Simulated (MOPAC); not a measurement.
# C4H9NO (butyramide) at PM6, part 2 of 2

MOPAC 23.2.5.

## (3) The doublet cation: a geometry optimisation at PM6

input.mop

```
PM6 DISP GNORM=0.05 UHF CHARGE=1 CYCLES=300 AUX(PRECISION=6) THREADS=1
optimise of C4H9NO

C     -1.707750 1    -1.446575 1    -0.421826 1
C     -0.247964 1    -1.008367 1    -0.422812 1
C     -0.081173 1     0.412663 1     0.134227 1
C      1.374520 1     0.824840 1     0.123679 1
N      1.638236 1     2.110425 1     0.611982 1
O      2.304271 1     0.141218 1    -0.266290 1
H     -2.331854 1    -0.790541 1    -1.039065 1
H     -2.132121 1    -1.452245 1     0.588496 1
H     -1.810688 1    -2.462825 1    -0.822351 1
H      0.169740 1    -1.055329 1    -1.450012 1
H      0.368666 1    -1.714307 1     0.171532 1
H     -0.485962 1     0.462225 1     1.165600 1
H     -0.685511 1     1.124493 1    -0.464150 1
H      0.933092 1     2.734807 1     0.950629 1
H      2.587295 1     2.449974 1     0.633837 1
```

Command:

```bash
mopac input.mop
```

input.out:

```text
MOPAC v23.2.5
PM6 CALCULATION RESULTS

 *  PM6        - The PM6 Hamiltonian to be used
 *  UHF        - UNRESTRICTED HARTREE-FOCK CALCULATION
 *
 *
 *
 *                 CHARGE ON SYSTEM = +1
 *
 *
 *
 *  THREADS=1  - MULTI-THREADING NOT USED
 *  CYCLES=    - DO A MAXIMUM OF 300 STEPS
 *  GNORM      - EXIT WHEN GRADIENT NORM DROPS BELOW 0.050
 *  AUX        - OUTPUT AUXILIARY INFORMATION
 *  DISP       - PRINT DISPERSION AND HYDROGEN BOND ENERGIES
PM6 DISP GNORM=0.05 UHF CHARGE=1 CYCLES=300 AUX(PRECISION=6) THREADS=1
 optimise of C4H9NO

   ATOM   CHEMICAL          X               Y               Z
  NUMBER   SYMBOL      (ANGSTROMS)     (ANGSTROMS)     (ANGSTROMS)

     1       C         -1.70775000  *  -1.44657500  *  -0.42182600  *
     2       C         -0.24796400  *  -1.00836700  *  -0.42281200  *
     3       C         -0.08117300  *   0.41266300  *   0.13422700  *
     4       C          1.37452000  *   0.82484000  *   0.12367900  *
     5       N          1.63823600  *   2.11042500  *   0.61198200  *
     6       O          2.30427100  *   0.14121800  *  -0.26629000  *
     7       H         -2.33185400  *  -0.79054100  *  -1.03906500  *
     8       H         -2.13212100  *  -1.45224500  *   0.58849600  *
     9       H         -1.81068800  *  -2.46282500  *  -0.82235100  *
    10       H          0.16974000  *  -1.05532900  *  -1.45001200  *
    11       H          0.36866600  *  -1.71430700  *   0.17153200  *
    12       H         -0.48596200  *   0.46222500  *   1.16560000  *
    13       H         -0.68551100  *   1.12449300  *  -0.46415000  *
    14       H          0.93309200  *   2.73480700  *   0.95062900  *
    15       H          2.58729500  *   2.44997400  *   0.63383700  *

          CARTESIAN COORDINATES

    NO.       ATOM           X           Y           Z

     1         C         -1.7078     -1.4466     -0.4218
     2         C         -0.2480     -1.0084     -0.4228
     3         C         -0.0812      0.4127      0.1342
     4         C          1.3745      0.8248      0.1237
     5         N          1.6382      2.1104      0.6120
     6         O          2.3043      0.1412     -0.2663
     7         H         -2.3319     -0.7905     -1.0391
     8         H         -2.1321     -1.4522      0.5885
     9         H         -1.8107     -2.4628     -0.8224
    10         H          0.1697     -1.0553     -1.4500
    11         H          0.3687     -1.7143      0.1715
    12         H         -0.4860      0.4622      1.1656
    13         H         -0.6855      1.1245     -0.4642
    14         H          0.9331      2.7348      0.9506
    15         H          2.5873      2.4500      0.6338

           Empirical Formula: C4 H9 N O  =    15 atoms

      MOLECULAR POINT GROUP   :   Cs

          UHF CALCULATION, NO. OF ALPHA ELECTRONS =   18
                           NO. OF BETA  ELECTRONS =   17

          Geometry optimization using EF

          DIAGONAL MATRIX USED AS START HESSIAN

 CYCLE:     1 TIME:   0.016 TIME LEFT:  2.00D  GRAD.:   113.732 HEAT:  161.7114
 CYCLE:     2 TIME:   0.008 TIME LEFT:  2.00D  GRAD.:   177.737 HEAT:  160.9999
 CYCLE:     3 TIME:   0.016 TIME LEFT:  2.00D  GRAD.:   152.429 HEAT:  158.8624
 CYCLE:     4 TIME:   0.000 TIME LEFT:  2.00D  GRAD.:    26.793 HEAT:  154.7706
 CYCLE:     5 TIME:   0.008 TIME LEFT:  2.00D  GRAD.:    21.529 HEAT:  154.5850
 CYCLE:     6 TIME:   0.000 TIME LEFT:  2.00D  GRAD.:    21.106 HEAT:  154.4924
 CYCLE:     7 TIME:   0.016 TIME LEFT:  2.00D  GRAD.:    12.923 HEAT:  154.3252
 CYCLE:     8 TIME:   0.000 TIME LEFT:  2.00D  GRAD.:    12.280 HEAT:  154.2414
 CYCLE:     9 TIME:   0.008 TIME LEFT:  2.00D  GRAD.:    15.516 HEAT:  154.1660
 CYCLE:    10 TIME:   0.000 TIME LEFT:  2.00D  GRAD.:    13.530 HEAT:  154.0657
 CYCLE:    11 TIME:   0.008 TIME LEFT:  2.00D  GRAD.:    10.894 HEAT:  154.0059
 CYCLE:    12 TIME:   0.008 TIME LEFT:  2.00D  GRAD.:     4.917 HEAT:  153.9284
 CYCLE:    13 TIME:   0.000 TIME LEFT:  2.00D  GRAD.:     4.904 HEAT:  153.8904
 CYCLE:    14 TIME:   0.008 TIME LEFT:  2.00D  GRAD.:     4.416 HEAT:  153.8579
 CYCLE:    15 TIME:   0.008 TIME LEFT:  2.00D  GRAD.:     3.695 HEAT:  153.8349
 CYCLE:    16 TIME:   0.000 TIME LEFT:  2.00D  GRAD.:     2.122 HEAT:  153.8231
 CYCLE:    17 TIME:   0.000 TIME LEFT:  2.00D  GRAD.:     2.055 HEAT:  153.8184
 CYCLE:    18 TIME:   0.008 TIME LEFT:  2.00D  GRAD.:     1.837 HEAT:  153.8119
 CYCLE:    19 TIME:   0.008 TIME LEFT:  2.00D  GRAD.:     1.848 HEAT:  153.8059
 CYCLE:    20 TIME:   0.000 TIME LEFT:  2.00D  GRAD.:     2.055 HEAT:  153.8014
 CYCLE:    21 TIME:   0.008 TIME LEFT:  2.00D  GRAD.:     1.801 HEAT:  153.7963
 CYCLE:    22 TIME:   0.000 TIME LEFT:  2.00D  GRAD.:     2.735 HEAT:  153.7858
 CYCLE:    23 TIME:   0.008 TIME LEFT:  2.00D  GRAD.:     2.270 HEAT:  153.7764
 CYCLE:    24 TIME:   0.008 TIME LEFT:  2.00D  GRAD.:     1.784 HEAT:  153.7672
 CYCLE:    25 TIME:   0.000 TIME LEFT:  2.00D  GRAD.:     0.974 HEAT:  153.7623
 CYCLE:    26 TIME:   0.008 TIME LEFT:  2.00D  GRAD.:     0.774 HEAT:  153.7602
 CYCLE:    27 TIME:   0.000 TIME LEFT:  2.00D  GRAD.:     0.485 HEAT:  153.7592
 CYCLE:    28 TIME:   0.008 TIME LEFT:  2.00D  GRAD.:     0.500 HEAT:  153.7586
 CYCLE:    29 TIME:   0.000 TIME LEFT:  2.00D  GRAD.:     0.392 HEAT:  153.7582
 CYCLE:    30 TIME:   0.008 TIME LEFT:  2.00D  GRAD.:     0.251 HEAT:  153.7580
 CYCLE:    31 TIME:   0.008 TIME LEFT:  2.00D  GRAD.:     0.214 HEAT:  153.7580
 CYCLE:    32 TIME:   0.000 TIME LEFT:  2.00D  GRAD.:     0.246 HEAT:  153.7579
 CYCLE:    33 TIME:   0.000 TIME LEFT:  2.00D  GRAD.:     0.165 HEAT:  153.7578
 CYCLE:    34 TIME:   0.008 TIME LEFT:  2.00D  GRAD.:     0.182 HEAT:  153.7577
 CYCLE:    35 TIME:   0.000 TIME LEFT:  2.00D  GRAD.:     0.109 HEAT:  153.7576
 CYCLE:    36 TIME:   0.008 TIME LEFT:  2.00D  GRAD.:     0.101 HEAT:  153.7576
 CYCLE:    37 TIME:   0.000 TIME LEFT:  2.00D  GRAD.:     0.077 HEAT:  153.7575
 CYCLE:    38 TIME:   0.008 TIME LEFT:  2.00D  GRAD.:     0.050 HEAT:  153.7575
 CYCLE:    39 TIME:   0.000 TIME LEFT:  2.00D  GRAD.:     0.043 HEAT:  153.7575

     GRADIENT =  0.04322 IS LESS THAN CUTOFF =  0.05000

 -------------------------------------------------------------------------------
 PM6 DISP GNORM=0.05 UHF CHARGE=1 CYCLES=300 AUX(PRECISION=6) THREADS=1
 optimise of C4H9NO

     GEOMETRY OPTIMISED USING EIGENVECTOR FOLLOWING (EF).
     SCF FIELD WAS ACHIEVED

                              PM6 CALCULATION

          FINAL HEAT OF FORMATION =        153.75747 KCAL/MOL =     643.32125 KJ/MOL

          TOTAL ENERGY            =     -24787.76210 KCAL/MOL = ELECTRONIC ENERGY + CORE-CORE REPULSION
          ENERGY OF ATOMS         =      24941.51940 KCAL/MOL
                              SUM =        153.75730 KCAL/MOL
          DISPERSION ENERGY       =          0.00000 KCAL/MOL
          MM CORR. FOR -CO-NH-    =          0.00017 KCAL/MOL
                              SUM =        153.75747 KCAL/MOL = FINAL HEAT OF FORMATION

          TOTAL ENERGY            =      -1074.89910 EV
          ELECTRONIC ENERGY       =      -4236.88883 EV
          CORE-CORE REPULSION     =       3161.98973 EV
          COSMO AREA              =        135.88 SQUARE ANGSTROMS
          COSMO VOLUME            =        122.99 CUBIC ANGSTROMS

          GRADIENT NORM           =          0.04322          =       0.01116 PER ATOM
          IONIZATION POTENTIAL    =         15.646094 EV
          ALPHA SOMO LUMO (EV)    =        -15.647 -5.397
          BETA  SOMO LUMO (EV)    =        -15.646 -8.151
          NO. OF ALPHA ELECTRONS  =         18
          NO. OF BETA  ELECTRONS  =         17
          MOLECULAR WEIGHT        =         87.1212         POINT GROUP:  Cs

          MOLECULAR DIMENSIONS (Angstroms)

            Atom       Atom       Distance
            H    15    H     9     6.87591
            H    14    O     6     3.00232
            H    13    H     8     1.80210

          SCF CALCULATIONS        =         43

          WALL-CLOCK TIME         =      0.211 SECONDS
          COMPUTATION TIME        =      0.210 SECONDS

   ATOM   CHEMICAL          X               Y               Z
  NUMBER   SYMBOL      (ANGSTROMS)     (ANGSTROMS)     (ANGSTROMS)

     1       C         -1.74626779  *  -1.42675340  *  -0.40178793  *
     2       C         -0.27218273  *  -1.05872158  *  -0.44303071  *
     3       C         -0.05413827  *   0.37372881  *   0.10220731  *
     4       C          1.37952155  *   0.72461974  *   0.07824893  *
     5       N          1.63709881  *   2.17476463  *   0.65084347  *
     6       O          2.39876897  *   0.22638527  *  -0.24895848  *
     7       H         -2.36907582  *  -0.76946306  *  -1.02223558  *
     8       H         -2.16109499  *  -1.41936218  *   0.61442329  *
     9       H         -1.90214665  *  -2.44877184  *  -0.78778068  *
    10       H          0.10819840  *  -1.13250645  *  -1.48450174  *
    11       H          0.31739283  *  -1.78813571  *   0.15284859  *
    12       H         -0.48291164  *   0.43415847  *   1.13466494  *
    13       H         -0.66784517  *   1.08646089  *  -0.50552659  *
    14       H          0.91300437  *   2.80029788  *   0.99071544  *
    15       H          2.59085410  *   2.54017471  *   0.69597213  *

                             CARTESIAN COORDINATES

   1    C       -1.746267792    -1.426753404    -0.401787925
   2    C       -0.272182734    -1.058721584    -0.443030709
   3    C       -0.054138269     0.373728809     0.102207306
   4    C        1.379521554     0.724619736     0.078248928
   5    N        1.637098808     2.174764632     0.650843472
   6    O        2.398768969     0.226385270    -0.248958478
   7    H       -2.369075815    -0.769463056    -1.022235580
   8    H       -2.161094992    -1.419362176     0.614423287
   9    H       -1.902146647    -2.448771838    -0.787780679
  10    H        0.108198404    -1.132506446    -1.484501740
  11    H        0.317392827    -1.788135709     0.152848585
  12    H       -0.482911636     0.434158469     1.134664939
  13    H       -0.667845173     1.086460887    -0.505526591
  14    H        0.913004375     2.800297880     0.990715445
  15    H        2.590854101     2.540174713     0.695972133

           Empirical Formula: C4 H9 N O  =    15 atoms

      MOLECULAR POINT GROUP   :   Cs

          ALPHA EIGENVALUES
 -39.50361 -37.65908 -33.34257 -30.10756 -26.78567 -25.21775 -24.40357 -23.24253
 -22.40810 -20.64151 -20.28978 -19.54294 -18.60987 -17.70423 -17.55324 -16.86586
 -16.09813 -15.64663  -5.39685  -5.26619  -2.65265  -2.06263  -1.55453  -0.93199
  -0.71258  -0.02062   0.47191   0.80335   1.57251   2.14641   2.47228   2.47360
   3.41923

           BETA EIGENVALUES
 -39.19924 -35.70604 -33.24433 -30.00970 -26.55930 -24.95642 -24.03364 -22.93618
 -21.84945 -20.59462 -19.71569 -18.53185 -17.66931 -17.39399 -16.74466 -16.08077
 -15.64609  -8.15067  -5.01438  -4.70001  -2.63849  -1.64391  -1.42512  -0.93023
  -0.30299  -0.02274   0.46942   0.80221   1.57218   2.14590   2.47175   2.47332
   3.41894

              NET ATOMIC CHARGES AND DIPOLE CONTRIBUTIONS

  ATOM NO.   TYPE          CHARGE      No. of ELECS.   s-Pop       p-Pop
    1          C          -0.475909        4.4759     1.08263     3.39328
    2          C          -0.173338        4.1733     1.08387     3.08947
    3          C          -0.419275        4.4193     1.11260     3.30667
    4          C           0.548366        3.4516     1.15101     2.30062
    5          N          -0.112352        5.1124     1.56941     3.54295
    6          O          -0.201260        6.2013     1.85139     4.34987
    7          H           0.165615        0.8344     0.83438
    8          H           0.165370        0.8346     0.83463
    9          H           0.184168        0.8158     0.81583
   10          H           0.154964        0.8450     0.84504
   11          H           0.154622        0.8454     0.84538
   12          H           0.219727        0.7803     0.78027
   13          H           0.220333        0.7797     0.77967
   14          H           0.279835        0.7202     0.72017
   15          H           0.289133        0.7109     0.71087
 DIPOLE           X         Y         Z       TOTAL
 POINT-CHG.     0.682     5.808     2.293     6.281
 HYBRID         0.605     0.943     0.316     1.164
 SUM            1.286     6.750     2.609     7.350

          ATOMIC ORBITAL ELECTRON POPULATIONS

     Atom    s        px        py        pz
    1  C   1.08263   1.00485   1.19560   1.19283
    2  C   1.08387   1.04877   0.90674   1.13396
    3  C   1.11260   0.93802   1.15661   1.21204
    4  C   1.15101   0.90570   0.70668   0.68824
    5  N   1.56941   1.24134   1.25344   1.04816
    6  O   1.85139   1.39087   1.57405   1.38495
    7  H   0.83438
    8  H   0.83463
    9  H   0.81583
   10  H   0.84504
   11  H   0.84538
   12  H   0.78027
   13  H   0.77967
   14  H   0.72017
   15  H   0.71087

                    (SZ)    =    0.500000
                    (S**2)  =    0.775244

          ATOMIC ORBITAL SPIN POPULATIONS

    Atom   Total    s     px     py     pz
         Atomic
    1  C -0.0008 -0.000 -0.000 -0.000 -0.000
    2  C -0.0030 -0.000 -0.000 -0.002 -0.000
    3  C -0.0112 -0.001 -0.009 -0.003  0.001
    4  C -0.0745  0.003 -0.003 -0.033 -0.042
    5  N  1.1576  0.066  0.065  0.201  0.826
    6  O  0.0292  0.001  0.001 -0.032  0.060
    7  H  0.0000  0.000
    8  H  0.0000  0.000
    9  H -0.0002 -0.000
   10  H  0.0002  0.000
   11  H  0.0002  0.000
   12  H  0.0001  0.000
   13  H  0.0001  0.000
   14  H -0.0484 -0.048
   15  H -0.0493 -0.049

 *                    *
 * JOB ENDED NORMALLY *
 *                    *

 TOTAL JOB TIME:             0.22 SECONDS

 == MOPAC DONE ==
```

Wall time 0.24 s (1 thread of Arm Neoverse N1, shared host).

Step by step:

| step | energy from the first frame kept (eV) | largest force (eV/Å) |
| --- | --- | --- |
| 0 | 0.0000 | 4.0906 |
| 2 | -0.1235 | 5.0057 |
| 4 | -0.3090 | 0.4991 |
| 6 | -0.3203 | 0.3134 |
| 8 | -0.3272 | 0.3079 |
| 10 | -0.3341 | 0.2226 |
| 12 | -0.3392 | 0.0971 |
| 14 | -0.3416 | 0.0867 |
| 16 | -0.3423 | 0.0356 |
| 18 | -0.3428 | 0.0422 |
| 20 | -0.3432 | 0.0566 |
| 22 | -0.3441 | 0.0425 |
| 24 | -0.3447 | 0.0202 |
| 26 | -0.3448 | 0.0077 |
| 28 | -0.3449 | 0.0101 |
| 30 | -0.3449 | 0.0045 |
| 32 | -0.3449 | 0.0029 |
| 34 | -0.3449 | 0.0024 |
| 36 | -0.3449 | 0.0013 |
| 38 | -0.3449 | 0.0009 |

After the run. Bond lengths: C1–C2 1.520 Å, C2–C3 1.548 Å, C3–C4 1.476 Å, C4–N5 1.580 Å, C4–O6 1.181 Å, C1–H7 1.098 Å, C1–H8 1.098 Å, C1–H9 1.104 Å, C2–H10 1.111 Å, C2–H11 1.111 Å, C3–H12 1.120 Å, C3–H13 1.120 Å, N5–H14 1.015 Å, N5–H15 1.022 Å. Some angles: C1–C2–C3 110.6°, C2–C3–C4 110.5°, C3–C4–N5 111.8°, C3–C4–O6 137.9°, N5–C4–O6 110.3°, C1–C2–H10 110.0°, C1–C2–H11 109.9°, C3–C2–H10 110.1°, C3–C2–H11 110.1°, C2–C1–H7 113.0°.

## (4) Summary of results

The summary covers parts 1 to 2.

At PM6:

| quantity | value |
| --- | --- |
| run 1, PM6: total energy at the end | -39.84832 Eh |
| run 1, PM6: dipole moment | 3.96 D |
| run 1, PM6: HOMO energy | -10.44 eV |
| run 1, PM6: LUMO energy | 1.17 eV |
| run 1, PM6: HOMO–LUMO gap | 11.61 eV |
| run 1, PM6: heat of formation | -63.7 kcal/mol |
| doublet cation: total energy at the end | -39.50181 Eh |
| doublet cation: HOMO energy (over α and β) | -15.65 eV |
| doublet cation: LUMO energy (over α and β) | -8.15 eV |
| doublet cation: heat of formation | 153.8 kcal/mol |
| doublet cation: ⟨S²⟩ | 0.775 |
| adiabatic ionisation energy (to the doublet cation, no zero-point term) | 9.429 eV |

In words: The adiabatic ionisation energy (to the doublet cation, no zero-point term) is 9.43 eV (910 kJ/mol). The optimisation (run 1, PM6) took 117 steps and changed the energy by -0.197 eV. The measured heat of formation at 298 K is -67.4 kcal/mol (CRC Handbook of Chemistry and Physics); the method is off by +3.7 kcal/mol. The optimisation (doublet cation) took 38 steps and changed the energy by -0.345 eV.
